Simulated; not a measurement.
Ta$_{2}$C: computed properties

Theory: DFT PBE, scalar-relativistic, plane waves, PAW.

Settings: cutoff 420 eV, Γ-centred mesh 18×18×8 on the computed 3-atom cell, Gaussian smearing of 0.10 eV; no spin polarisation.

The structure is relaxed at this level of theory with its symmetry kept.

```cif
data_structure
_symmetry_space_group_name_H-M 'P-3m1'
_symmetry_Int_Tables_number 164
_cell_length_a 3.1223
_cell_length_b 3.1223
_cell_length_c 4.9610
_cell_angle_alpha 90.000
_cell_angle_beta 90.000
_cell_angle_gamma 120.000
_cell_volume 41.88
loop_
_atom_site_label
_atom_site_type_symbol
_atom_site_symmetry_multiplicity
_atom_site_Wyckoff_symbol
_atom_site_fract_x
_atom_site_fract_y
_atom_site_fract_z
_atom_site_occupancy
Ta1 Ta 2 d 0.33333 0.66667 0.25270 1
C1 C 1 a 0.00000 0.00000 0.00000 1
```

* Space group: P-3m1 (No. 164)
* Volume per atom: 13.96 Å³
* Formation energy from the elements' standard states (uncorrected): -0.617 eV/atom
* Kohn–Sham band gap: none (metal)
* Density of states at the Fermi level: 0.63 states/eV per cell
* Löwdin character within 0.5 eV of the Fermi level: Ta 5d 91 %
* Bulk modulus: 255 GPa
* Its pressure derivative: 4.3
* Bader charges (e): Ta (2 in the cell) 0.96, C (1 in the cell) -1.92

Spin-orbit coupling is left out, which matters for the bands of heavy elements.

Time and hardware: 11 of the runs behind this needed 2.5 to 81 s of wall time each (median 70 s), on one thread of Arm Neoverse V1 or Intel Xeon Platinum 8488C (Sapphire Rapids), where recorded. Among them: PBE cell relaxation, 67 s; PBE single point, 68 s; PBE fixed-volume relaxation (7 runs), 67 to 81 s each. This isn't a like-for-like benchmark. Some hosts were shared, so the times are rough. The program was a development build.
